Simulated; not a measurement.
A calculation on zinc-blende AgI (metastable phase) returned lattice constant a 6.792 Å, bulk modulus 19.4 GPa, cohesive energy 1.86 eV/atom, formation enthalpy -0.312 eV/atom.

For reference: lattice constant a 6.499 Å (measured, temperature not stated, no zero-point or thermal correction; as tabulated in Jana et al. (2018), arXiv:1803.03840).

Which level of theory produced these numbers?
A. PBE-D3(BJ)
B. LC-ωPBE
C. RPBE
D. revPBE

C, RPBE

The others give: PBE-D3(BJ) 6.500 Å, 31.6 GPa, 2.50 eV/atom, -0.149 eV/atom; LC-ωPBE 6.538 Å, 29.4 GPa, 2.24 eV/atom, -0.547 eV/atom; revPBE 6.747 Å, 20.8 GPa, 1.88 eV/atom, -0.296 eV/atom.

Unless a cell is named, each level is at its own relaxed cell (LC-ωPBE 34.94, PBE-D3(BJ) 34.32, revPBE 38.39, RPBE 39.17 Å³/atom).

Caveats: an element that serves as reference has a cell well above its measured volume (revPBE, RPBE); the cell is over a tenth larger than the published one: the level's own overestimate first of all, though another phase or state, or a fault of the published cell, is possible (revPBE, RPBE). The program's density-functional and Hartree–Fock values are scalar-relativistic unless marked +SOC, with PAW data made under PBE.
